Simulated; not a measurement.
# B3 (quartet): one geometry, many settings, part 2 of 2

Gaussian basis; the settings change from run to run.

## 7. CCSD(T) on UHF/STO-3G

in.yaml reads:

```yaml
crystal:
  periodic: [false, false, false]
  atoms:
    - {symbol: B, position_ang: [0.000000, 0.000000, 1.521500]}
    - {symbol: B, position_ang: [0.000000, 0.000000, 0.000000]}
    - {symbol: B, position_ang: [0.000000, 0.000000, -1.521500]}
basis:
  gaussian: {orbitals: STO-3G}
magnetization: {spin_polarized: true, initial_magnetization: 3}
correlation: {method: ccsd_t, electrons: outside_noble_gas}
```

On the command line:

```bash
> dft run in.yaml --threads 1 --pin off --events-out ev --progress --plain --max-ram 2393MiB
```

What it wrote:

```text
Functional definition: HF
  name "HF"
  cite "Fock, Z. Phys. 61, 126 (1930) doi:10.1007/BF01340294"
  parent pbe
  exchange = exact_x
  correlation = 0
190 factors; integrals over basis functions are off by at most 2.3e-4 eV
mean field evaluation 1: about -1976.1519 eV, gradient 8.3e0 eV
mean field evaluation 2: about -1976.1697 eV, gradient 8.3e0 eV
mean field evaluation 4: about -1977.2285 eV, gradient 1.0e0 eV
mean field evaluation 8: about -1977.2493 eV, gradient 2.0e-2 eV
mean field evaluation 16: about -1977.9578 eV, gradient 2.4e0 eV
mean field evaluation 32: about -1977.1847 eV, gradient 1.5e0 eV
mean field evaluation 64: about -1977.2402 eV, gradient 6.0e-2 eV
mean field evaluation 96: about -1975.2797 eV, gradient 8.2e0 eV
mean field evaluation 128: about -1977.8101 eV, gradient 8.4e-4 eV
mean field evaluation 160: about -1979.0442 eV, gradient 1.5e-3 eV
mean field evaluation 192: about -1979.3182 eV, gradient 2.5e-1 eV
mean field evaluation 224: about -1979.2576 eV, gradient 1.6e0 eV
mean field evaluation 256: about -1978.6336 eV, gradient 2.9e0 eV
mean field evaluation 288: about -1978.7508 eV, gradient 2.2e-3 eV
mean field evaluation 320: about -1979.1386 eV, gradient 1.3e-1 eV
mean field evaluation 352: about -1979.1406 eV, gradient 2.9e-2 eV
mean field evaluation 384: about -1978.7667 eV, gradient 1.4e-2 eV
mean field evaluation 416: about -1976.5565 eV, gradient 5.6e0 eV
mean field evaluation 448: about -1975.7393 eV, gradient 1.7e-2 eV
mean field evaluation 480: about -1978.2546 eV, gradient 2.4e-2 eV
mean field evaluation 512: about -1979.0456 eV, gradient 1.3e-1 eV
mean field evaluation 544: about -1979.3209 eV, gradient 3.7e-4 eV
mean field evaluation 576: about -1978.7508 eV, gradient 8.3e-4 eV
mean field evaluation 608: about -1978.7104 eV, gradient 1.9e0 eV
mean field evaluation 640: about -1977.4895 eV, gradient 7.5e0 eV
mean field evaluation 672: about -1978.7673 eV, gradient 2.7e-1 eV
mean field evaluation 704: about -1977.0985 eV, gradient 2.9e-2 eV
mean field evaluation 736: about -1975.2473 eV, gradient 2.5e-3 eV
mean field evaluation 768: about -1975.7995 eV, gradient 1.1e0 eV
mean field evaluation 800: about -1975.2005 eV, gradient 1.3e-2 eV
mean field evaluation 832: about -1978.7681 eV, gradient 1.1e-2 eV
mean field evaluation 864: about -1977.8122 eV, gradient 3.7e-2 eV
mean field evaluation 896: about -1975.5065 eV, gradient 3.3e-2 eV
mean field evaluation 928: about -1975.1690 eV, gradient 3.6e-3 eV
mean field evaluation 960: about -1975.3636 eV, gradient 3.2e-3 eV
mean field evaluation 992: about -1973.7231 eV, gradient 1.4e-3 eV
mean field evaluation 1024: about -1978.7666 eV, gradient 4.4e-2 eV
mean field evaluation 1056: about -1975.1707 eV, gradient 1.0e-2 eV
mean field evaluation 1088: about -1975.2473 eV, gradient 4.4e-4 eV
mean field evaluation 1120: about -1978.8169 eV, gradient 6.8e-1 eV
mean field evaluation 1152: about -1978.7508 eV, gradient 2.4e-2 eV
mean field evaluation 1184: about -1978.7575 eV, gradient 9.5e-3 eV
mean field evaluation 1216: about -1979.3208 eV, gradient 4.1e-2 eV
mean field evaluation 1248: about -1979.3217 eV, gradient 3.7e-2 eV
mean field evaluation 1280: about -1977.8100 eV, gradient 7.6e-2 eV
mean field evaluation 1312: about -1971.4943 eV, gradient 1.2e1 eV
mean field evaluation 1344: about -1978.4258 eV, gradient 2.3e0 eV
mean field evaluation 1376: about -1974.4346 eV, gradient 3.3e0 eV
mean field evaluation 1408: about -1977.1060 eV, gradient 5.9e0 eV
mean field evaluation 1440: about -1975.5307 eV, gradient 7.9e0 eV
mean field evaluation 1472: about -1978.7701 eV, gradient 2.2e-2 eV
mean field evaluation 1504: about -1977.8122 eV, gradient 1.3e-2 eV
mean field evaluation 1536: about -1975.6179 eV, gradient 2.7e0 eV
mean field evaluation 1568: about -1978.7671 eV, gradient 4.0e-2 eV
mean field evaluation 1600: about -1977.8178 eV, gradient 1.5e-2 eV
mean field evaluation 1632: about -1975.4784 eV, gradient 9.7e-1 eV
mean field evaluation 1664: about -1975.2510 eV, gradient 1.2e-2 eV
mean field evaluation 1696: about -1979.1142 eV, gradient 1.1e0 eV
mean field evaluation 1728: about -1972.6148 eV, gradient 6.2e0 eV
mean field evaluation 1760: about -1978.7514 eV, gradient 9.0e-2 eV
mean field evaluation 1792: about -1974.2413 eV, gradient 1.3e1 eV
mean field evaluation 1824: about -1978.5195 eV, gradient 3.7e-4 eV
mean field evaluation 1856: about -1978.5212 eV, gradient 1.1e-1 eV
mean field evaluation 1888: about -1978.7673 eV, gradient 3.1e-2 eV
mean field evaluation 1920: about -1973.4373 eV, gradient 1.7e1 eV
mean field evaluation 1952: about -1973.1850 eV, gradient 3.2e0 eV
mean field evaluation 1984: about -1975.2005 eV, gradient 1.6e-3 eV
mean field evaluation 2016: about -1978.7508 eV, gradient 1.6e-2 eV
mean field evaluation 2048: about -1978.2335 eV, gradient 7.7e-1 eV
mean field evaluation 2080: about -1974.7761 eV, gradient 5.1e0 eV
mean field evaluation 2112: about -1978.8922 eV, gradient 1.5e0 eV
mean field evaluation 2144: about -1978.5150 eV, gradient 4.9e-2 eV
mean field -1979.32085356 eV, -72.7386997365 hartree, gradient 1.7e-6 eV, S^2 4.464279; 31 other end points of the search recorded, 0 dependent functions left out
determinant -1979.32085356 eV, -72.7386997365 hartree, with singles and doubles -1982.29526866 eV, -72.8480074753 hartree
determinant -1979.13975634 eV, -72.7320445366 hartree, with singles and doubles -1982.75364350 eV, -72.8648524400 hartree
determinant -1979.03990465 eV, -72.7283750545 hartree, with singles and doubles -1982.72334915 eV, -72.8637391430 hartree
determinant -1979.03616356 eV, -72.7282375721 hartree, with singles and doubles -1982.72499590 eV, -72.8637996602 hartree
determinant -1978.76666881 eV, -72.7183338224 hartree, with singles and doubles -1980.98432066 eV, -72.7998310249 hartree
determinant -1978.72698472 eV, -72.7168754593 hartree, with singles and doubles -1982.68337220 eV, -72.8622700172 hartree
determinant -1978.25462278 eV, -72.6995164781 hartree, with singles and doubles -1981.22964786 eV, -72.8088466332 hartree
determinant -1977.81224214 eV, -72.6832592893 hartree, with singles and doubles -1980.10586206 eV, -72.7675482669 hartree
determinant -1977.24931892 eV, -72.6625722426 hartree, with singles and doubles -1981.56241922 eV, -72.8210757551 hartree
determinant -1977.09851974 eV, -72.6570304749 hartree, with singles and doubles -1980.50354549 eV, -72.7821628631 hartree
determinant -1976.15756512 eV, -72.6224510303 hartree, with singles and doubles -1980.64418181 eV, -72.7873311527 hartree
determinant -1979.32085356 eV, -72.7386997365 hartree, with singles and doubles -1982.64062770 eV, -72.8606991857 hartree
determinant -1979.13975634 eV, -72.7320445366 hartree, with singles and doubles -1982.79968004 eV, -72.8665442516 hartree
determinant -1979.03990465 eV, -72.7283750545 hartree, with singles and doubles -1982.74952540 eV, -72.8647011026 hartree
determinant -1979.03616356 eV, -72.7282375721 hartree, with singles and doubles -1982.75483447 eV, -72.8648962072 hartree
determinant -1978.72698472 eV, -72.7168754593 hartree, with singles and doubles -1982.70022811 eV, -72.8628894605 hartree
3 core orbitals not correlated: weight in the atoms' cores, before any rotation towards them, 1.000 or more for the frozen orbitals, at most 0.000 for the correlated occupied ones
reference -1979.13975634 eV, -72.7320445366 hartree; 6, 3 occupied and 6, 9 virtual orbitals, 190 factors
second order -2.11199548 eV of doubles, -0.00000000 eV of singles
cycle   1  -3.65992339 eV  change    3.1e-7 eV  update   2.6e-6
perturbative correction -0.22363204 eV, -0.0082183257 hartree
WARN: the results are in doubt because among natural orbitals full CI differs from the method by -0.160 eV
Total energy: -1983.02331177 eV, -72.8747625660 hartree
In doubt: among natural orbitals full CI differs from the method by -0.160 eV
```

Wall time 1.8 s (1 thread of Arm Neoverse V1, shared host).

From the report: ⟨S²⟩ of the determinant 4.402 (pure quartet: 3.75); correlation -3.8836 eV; T1 0.096; largest double amplitude 0.21. The determinant of CCSD(T) (⟨S²⟩ 4.40) is far from a pure spin state, so its energy mixes those of several spin states; high orders of coupled cluster remove much of that, low ones don't. The program marks this result as in doubt; its last lines say why.

## 8. All runs side by side

 † marks a result that the program doubts.

```tsv
level	correlated	functions	energy (eV)	time
MRCISD+Q(9,6)/STO-3G	all	15	-1983.1454	1.5 s
BCCD(T) on ROHF/cc-pVDZ	all	42	-2012.3753	1.7 s
MP2 on UHF/6-31G (relativity set)	outside noble gas	27	-2009.5812	0.84 s
CASSCF(3,4)/cc-pVDZ		42	-2007.0907	2.7 s
CASSCF(5,9)/STO-3G (mean of several states)		15	-1981.2386	6.5 s
CCSD(T) on UHF/STO-3G †	outside noble gas	15	-1983.0233	1.8 s
```

## 9. What came out

The summary covers parts 1 to 2.

| quantity | value |
| --- | --- |
| runs | 6 |
| quickest | MP2 on UHF/6-31G (relativity set), 0.84 s |
| slowest | CASSCF(5,9)/STO-3G (mean of several states), 6.5 s |

What this shows: Total energies in different bases, with other cores or another treatment of relativity can't be set against each other. CASSCF(5,9)/STO-3G (mean of several states) took 8 times as long as MP2 on UHF/6-31G (relativity set); the jobs differ in more than the method.
